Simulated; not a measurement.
**HO radical: shape, modes and thermochemistry**

The task is to find a stationary geometry of HO radical, check the end point by its vibrations and derive ideal-gas thermochemistry, and look at its orbitals and charge.

Computed with an electronic-structure code, Gaussian basis. Level: UKS PBE0-D4/def2-TZVP.

Levels to be run: relaxation at PBE0-D4/def2-TZVP; harmonic vibrations at the same level; a single point in def2-TZVPP for the fields.

### Step 1. Where the work starts

SMILES `[OH]`, 2 atoms, charge 0, spin multiplicity 2.

Atoms are counted from 1 here; the program's logs count them from 0.

Bond lengths: O1–H2 0.963 Å.

The start is a GFN2-xTB geometry.

### Step 2. Geometry optimisation, PBE0-D4/def2-TZVP

Contents of in.yaml:

```yaml
crystal:
  periodic: [false, false, false]
  atoms:
    - {symbol: O, position_ang: [0.411770, -0.131830, 0.212430]}
    - {symbol: H, position_ang: [-0.411770, 0.131830, -0.212430]}
basis:
  gaussian: {orbitals: def2-TZVP}
magnetization: {spin_polarized: true, initial_magnetization: 1}
hamiltonian: {xc: pbe0, dispersion: d4}
relax: {f_tol: 0.005, max_steps: 150}
```

The run is started by

```
dft run in.yaml --threads 2 --pin off --events-out ev --progress --plain --max-ram 32768MiB --backend cpu
```

After this run come: Vibrations by finite differences; A single point for the fields.

Before running them: what should the planned runs give, taken together? Wanted: point group; shift from the start; total energy; dispersion term; dipole moment; wavenumber; zero-point energy; HOMO, LUMO.

The runs gave:

| quantity | value |
| --- | --- |
| point group | C∞v |
| steps | 3 |
| shift from the start (rms) | 0.005 Å |
| total energy | -2059.5103 eV |
| dispersion term | -2 meV |
| dipole moment | 1.77 D |
| wavenumber | 3749 cm⁻¹ |
| zero-point energy | 5.4 kcal/mol |
| entropy at 298.15 K | 184.0 J/(mol K) |
| HOMO, LUMO (alpha spin) | -9.83, 1.01 eV |

**Reading.** The atoms moved 0.005 Å (rms) from the start; O1–H2 went from 0.963 to 0.973 Å. No mode is imaginary: a true minimum at this level. The stiffest mode, 3749 cm⁻¹, is an O–H stretch. Harmonic hybrid wavenumbers usually lie a few per cent above measured fundamentals. The largest Mulliken charge, +0.32 e, sits on H2. The alpha HOMO lies mostly on O1 91 %; H2 9 % and the LUMO on H2 79 %; O1 21 %. The unpaired spin sits mainly on O1 92 %; H2 8 %.

**Sources of the measured values.**

The best established values for the free radical concern the A ²Σ⁺–X ²Π transition. Comb-referenced laser-induced fluorescence on a cold molecular beam puts the v = 0 origin of A at 971954529.2 MHz for ¹⁶OH and at 973940524.8 MHz for ¹⁶OD, the latter with errors of 0.021 and 0.062 MHz [1]. These are origins of an effective Hamiltonian written in N². The stretch is softer in A than in X, so zero-point energy lowers the origin by roughly 280 cm⁻¹ in OH and 200 cm⁻¹ in OD relative to the difference between the potential minima.

For OD, a fit to earlier term values gives 32528.873 cm⁻¹, counted from the lowest X level [2]. This is about 42 cm⁻¹ above the beam value because the zero of energy differs.

The rotational constants of A (v = 0) are 508601.5809 ± 0.0053 MHz for OH and 271124.841 ± 0.013 MHz for OD [1]. For X (v = 0), a global fit from earlier work gives 555661.4693 and 296158.6891 MHz [1], while another set based on earlier data has 18.5504 and 9.8831 cm⁻¹ [2]. The two OH values differ by about 0.016 cm⁻¹, probably through the form of the Hamiltonian. The spin-orbit constant of X in OH, also from earlier data, is −139.0746 cm⁻¹ [2].

Hyperfine constants of A (v = 0) come from fits that join the beam lines to earlier splittings. For the proton, b_F is 772.077 ± 0.026 MHz and c is 161.732 ± 0.068 MHz; for the deuteron they are 118.468 ± 0.020 and 24.863 ± 0.056 MHz, with eQq₀ = 0.277 ± 0.026 MHz [1]. The ratios of H to D, near 6.5, are those expected from the nuclear moments.

The D ²Σ⁻ state was measured by vacuum-ultraviolet Fourier-transform absorption in discharges through water vapour and helium. Counted from the lowest X level, its v = 0 and v = 1 origins are 81798.3457 ± 0.0084 and 84361.745 ± 0.033 cm⁻¹ in OH, and 81904.8700 ± 0.0092 and 83813.5024 ± 0.0059 cm⁻¹ in OD [2]. The vibrational intervals are thus 2563.40 and 1908.63 cm⁻¹. In OD, B is 8.22893 ± 0.00045 cm⁻¹ for v = 0 and 8.0568 ± 0.0059 cm⁻¹ for v = 1 [2].

Matrix values are less direct. The OH stretch lies at 3548.5 cm⁻¹ in irradiated, carbon-doped solid argon at 10 K [4]. A harmonic frequency for the free radical should be roughly 190 cm⁻¹ higher, mostly through anharmonicity, with some 20 cm⁻¹ due to the matrix. In solid neon at 7 K, OH from photolysed trace water shows sharp lines at 308 and 283 nm [3], which match the 0–0 and 1–0 bands of A–X.

The most doubtful value for structural comparison is B = 15.201 ± 0.014 cm⁻¹ for D (v = 0) in OH, a locally perturbed level fitted with higher-order terms [2]. It is about two per cent below what mass scaling from OD gives.

Sources

[1] "Precision spectra of $A\, ^2\Sigma^+,v'=0 \leftarrow X\, ^2\Pi_{3/2},v''=0,J''=3/2$ transitions in $^{16}$OH and $^{16}$OD" (2018, arXiv:1805.10194)
[2] "High-resolution one-photon absorption spectroscopy of the $D\,{}^2\Sigma^- \leftarrow X\,{}^2\Pi$ system of radical OH and OD" (2017, arXiv:1709.02509)
[3] "Can neutral and ionized PAHs be carriers of the UV extinction bump and the diffuse interstellar bands?" (2011, arXiv:1108.2972)
[4] "Laboratory experiments on the low temperature formation of carbonaceous grains in the ISM" (2017, arXiv:1710.08445)

From “Low-temperature chemistry between water and hydroxyl radicals: H/D isotopic effects”, 2015, arxiv:1511.02010, for molecules in a matrix of HO: vibrational band 3547 cm⁻¹.

Liu, Meijer, Perez-Rios, Phys. Chem. Chem. Phys. 22 (2020) 24191 reports, for the gas of HO: dipole moment 1.6498 D.

Wall time of the runs with 2 atoms in the input: PBE0-D4/def2-TZVPP single point, 0.41 s; PBE0-D4/def2-TZVP relaxation, 1.4 s; PBE0-D4/def2-TZVP vibrational analysis, 2.7 s. They ran on 2 threads of AMD EPYC 7R13. The times give a sense of scale, and aren't a controlled comparison. The hosts were shared with other jobs. The program was a development build.
